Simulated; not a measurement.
Si₂Mo (MoSi2 or CaC2 type): measured values beside static-lattice DFT from the program (plane waves, PAW), each functional on its own relaxed cell.

Basis and source of the measured values:
- a, c: temperature not stated; as given in Orest Pavlosiuk, Przemysław Wojciech Swatek, Jian-Ping Wang et al., Physical review. B. (2022), arXiv:2202.05362
- ΔH_f: room temperature; 298 K; as given in Amanda Wang, Ryan Kingsbury, Matthew McDermott et al., Scientific Reports (2021), doi:10.1038/s41598-021-94550-5

```tsv
quantity	measured	PBE	r²SCAN
a (Å)	3.205	___	3.202
c (Å)	7.845	___	7.819
ΔH_f (eV/atom)	-0.50	___	-0.47
```

Problem. Some entries are withheld; supply them.

Solution. 
- a (Å), PBE: 3.217
- c (Å), PBE: 7.873
- ΔH_f (eV/atom), PBE: -0.50

Where the basis is not the static lattice, differences also hold thermal and zero-point effects, which the calculations leave out.

All cells were relaxed under the symmetry of their starts (and spin orders); stability against distortions was not tested throughout. Rows with no word on spin ran without spin polarisation. Spin–orbit coupling is left out wherever it is not named.

Potentials: the later of the program's two PAW sets.

The program is a plane-wave DFT code.

Formation energies count from the lowest solids of the elements computed at the same level, not from gases.
